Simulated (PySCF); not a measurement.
# (E)-2-Butenenitrile: geometry, NMR shifts, spin-spin couplings, electronic excitations and core binding energies

What NMR shifts, spin-spin couplings, electronic excitations and core binding energies should (E)-2-Butenenitrile (`C/C=C/C#N`) show?

Computed with PySCF 2.14.0, with density-fitted response routines of our own, on a single molecule in the gas phase. Atoms count from 0, in the outputs and in this text.

### 1 Starting geometry

10 atoms, charge 0, multiplicity 1; geometry from: MMFF94s. The atoms were then displaced at random by about 0.03 Å, so the start is not that level's minimum.

Bonds of the start (Å): C0–C1 1.42, C1–C2 1.32, C2–C3 1.54, C3–N4 1.10, C0–H5 1.15, C0–H6 1.16, C0–H7 1.03, C1–H8 1.05, C2–H9 1.10.

### 2 Relaxing the molecule at PBE0-D3(BJ)/def2-SVP

The job: settings as JSON, then the geometry in Å.

```
{"job": {"xc": "PBE0", "basis": "def2-SVP", "d3": "d3bj", "grid": 1, "shake": 0.03, "kind": "geom"}, "charge": 0, "multiplicity": 1}
C     -1.308960    -0.021360     0.721340
C     -0.165820    -0.419560    -0.023800
C      0.810830     0.392150    -0.377340
C      2.118720    -0.069710    -1.053860
N      2.948470    -0.479810    -1.639160
H     -2.271370    -0.122340     0.093900
H     -1.308130     1.119380     0.937500
H     -1.425760    -0.475210     1.635930
H     -0.120360    -1.447270    -0.218560
H      0.847040     1.446990    -0.071510
```

On the command line:

```bash
OMP_NUM_THREADS=1 python probes_run.py task.json out
```

One launch serves the whole session: the jobs run in the order shown.

**Question.** This job is followed by: GIAO PBE0/pcSseg-1 NMR shielding, non-relativistic, gas phase; B3LYP/pcJ-1 indirect spin-spin coupling, non-relativistic, gas phase; TDDFT B3LYP/def2-SVPD, vertical, gas phase, core orbitals frozen in the response; GIAO mPW1PW91/pcSseg-2 NMR shielding, non-relativistic, gas phase; delta-SCF UKS SCAN, pcX-2 on the ionised atom, pcseg-1 elsewhere, spin-free X2C. What will the session give for the following? point group; rotational constants (main isotopes); 13C shifts against TMS (PBE0/pcSseg-1); 1H shifts against TMS (PBE0/pcSseg-1, means over atoms taken as alike); 15N shifts against NH3 (PBE0/pcSseg-1); largest coupling of the table (B3LYP/pcJ-1); lowest singlet (B3LYP/def2-SVPD); lowest triplet; vertical ionisation energy (ΔSCF); vertical electron affinity (ΔSCF); C1s binding energies, SCAN/pcX-2 (standing for 3 of 4 atoms); N1s binding energies, SCAN/pcX-2; range of the shift of C1.

As calculated:

| quantity | value |
| --- | --- |
| point group | Cs |
| rotational constants (main isotopes) | 38.18, 2.29, 2.19 GHz |
| 13C shifts against TMS (PBE0/pcSseg-1) | 160.7, 122.1, 108.6, 22.5 ppm |
| 1H shifts against TMS (PBE0/pcSseg-1, means over atoms taken as alike) | 6.74, 5.29, 2.00 ppm |
| 15N shifts against NH3 (PBE0/pcSseg-1) | 319.6 ppm |
| largest coupling of the table (B3LYP/pcJ-1) | 1J(C,H) C2–H9, 176.8 Hz |
| lowest singlet (B3LYP/def2-SVPD) | 6.08 eV (204 nm), f = 0.419 |
| lowest triplet | 3.68 eV |
| vertical ionisation energy (ΔSCF) | 10.09 eV |
| vertical electron affinity (ΔSCF) | -0.52 eV (unbound: the value hangs on the basis) |
| C1s binding energies, SCAN/pcX-2 (standing for 3 of 4 atoms) | C3 292.13, C2 291.79, C0 291.60 eV |
| N1s binding energies, SCAN/pcX-2 | N4 404.73 eV |
| range of the shift of C1 | 160.7 to 165.8 ppm |

The start was shaken at random, so part of the energy gained undoes that. Over 8 steps the energy fell by 0.965 eV; of the close pairs, C2–C3 changed most, 1.543 to 1.426 Å. No frequency check was run at this level, so the end point may be a saddle. At PBE0/pcSseg-1: Shielding is most anisotropic at N4 (span 450 ppm, paramagnetic term -393 ppm). Of the pairs tabulated at B3LYP/pcJ-1, C2–H9 couples most strongly (176.8 Hz; Fermi contact 175.5 Hz). ΔSCF puts the ionisation energy at 10.09 eV, 2.33 eV above −ε(HOMO). The dipole moment, 4.82 D, compares with 4.50 D measured (one conformer here). The polarisability is 2 % above the measured 8.20 Å³. C3 (nitrile carbon) binds its C1s electron 0.53 eV more tightly than C0 (allylic methyl carbon). Only 3 of the 4 C atoms are covered by sound results.

**Sources of the measured values.**

From NIST CCCBDB Release 22 (SRD 101), experimental dipoles, for the gas: dipole moment 4.5 D.

From NIST CCCBDB Release 22 (SRD 101), experimental polarizabilities, for the gas: polarisability 8.201 Å³.

Time and hardware: 6 timed runs behind this (inputs of 10 atoms) took 6.8 to 29 s of wall time each (median 22 s), on one thread of Intel Xeon Platinum 8375C. Among them: PBE0/pcSseg-1 NMR shielding, 6.8 s; B3LYP/pcJ-1 indirect spin-spin coupling, 13 s; PBE0-D3(BJ)/def2-SVP geometry optimisation, 21 s; mPW1PW91/pcSseg-2 NMR shielding, 22 s; TDDFT B3LYP/def2-SVPD, 29 s. Each time covers all that its run computed. The hosts were shared with other jobs, which can slow a run.
